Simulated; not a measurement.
# ZrCl$_{2}$: computed property card

ZrCl2:
```yaml
crystal:
  lattice:
    - [1.66728, 0.96260, 6.29202]
    - [-1.66728, 0.96260, 6.29202]
    - [0.00000, -1.92521, 6.29202]
  atoms:
    - { symbol: Zr, position: [0.99993, 0.99993, 0.99993] }
    - { symbol: Cl, position: [0.57768, 0.57768, 0.57768] }
    - { symbol: Cl, position: [0.75550, 0.75550, 0.75550] }
```

Space group R3m (No. 160); conventional cell a = b = 3.335 Å, c = 18.876 Å, α = β = 90.00°, γ = 120.00°.

Method: LDA in a plane-wave PAW code. Structure relaxed to zero pressure with the same functional. Other levels are named where they apply.

Cell and energy:

| Quantity | Value |
|---|---|
| Volume per atom | 20.20 Å³ |
| Density | 4.44 g/cm³ |
| Formation energy from the elements (no fitted shifts) | -1.80 eV/atom |

Electronic structure:

| Property | Result |
|---|---|
| Band gap | 0.79 eV (indirect) |
| Valence-band maximum | off the standard path, at k = (-0.258, 0.081, 0.414) in fractions of the reciprocal vectors |
| Conduction-band minimum | on the Γ–S0 line, 37 % of the way from Γ (k = -0.128, 0.000, 0.125 in fractions of the reciprocal vectors) (6 equivalent valleys) |
| Smallest direct gap on the standard path | 1.49 eV |
| Electron effective mass | 0.49, 0.71, 0.80 mₑ (principal values) |

Mechanics:

| Property | Value |
|---|---|
| Elastic constants (relaxed ions, GPa) | C11 = 149, C12 = 26.5, C13 = 12.2, C14 = 1.9, C33 = 35.8, C44 = 8.5 |
| Mechanical stability | stable (all eigenvalues of C positive) |
| Hill bulk and shear moduli | 39.4 and 25.1 GPa |
| Young's modulus | 62.1 GPa |
| Poisson's ratio | 0.24 |
| Debye temperature from the elastic constants | 288 K |
| Piezoelectric stress constants (proper, relaxed ions, C/m²) | e16 = e21 = -0.08, e22 = 0.08 |

Dielectric response:

| Item | Value |
|---|---|
| Electronic dielectric constant ε∞ (DFPT) | 12.1 (xx = yy), 4.29 (zz) |
| Static dielectric constant ε0 (ions relaxed, cell fixed) | 12.4 (xx = yy), 4.39 (zz) |
| Born charges (a third of the trace) | Zr +0.87, Cl -0.44 to -0.43 e |
| Largest static χ(2) component | 370 pm/V |

Phonons:

| Quantity | Value |
|---|---|
| Highest zone-centre frequency (without LO–TO term) | 356 cm^-1 |
| Zone-centre stability | no imaginary mode at Γ |

Measured values beside these (the calculation is for a static lattice, so differences also hold thermal and zero-point effects unless the basis says static lattice):

```tsv
quantity	measured	LDA	basis and source
ΔH_f (eV/atom)	-1.49	-1.80	room temperature; 298 K; sources disagree; as given in Amanda Wang, Ryan Kingsbury, Matthew McDermott et al., Scientific Reports (2021), doi:10.1038/s41598-021-94550-5
```

The workflow started from a Materials Project entry (that database holds measured and hypothetical structures alike); the Crystallography Open Database files this formula in space group No. 160, but the cells were not matched. Its standing as an ambient phase is unchecked. Symmetry was held in the LDA relaxation. The run is not spin-polarised. A crystal of weakly bound layers computed without a dispersion correction: the cell and the soft elastic constants depend strongly on that. Signs of piezoelectric constants follow the polarity of the cell as given. The references are the lowest solids computed at this level, not always the standard phases (solids in place of the gases). Scalar-relativistic: spin–orbit coupling is off unless named, which matters more the heavier the elements.

Potentials: the later of the program's two PAW sets.
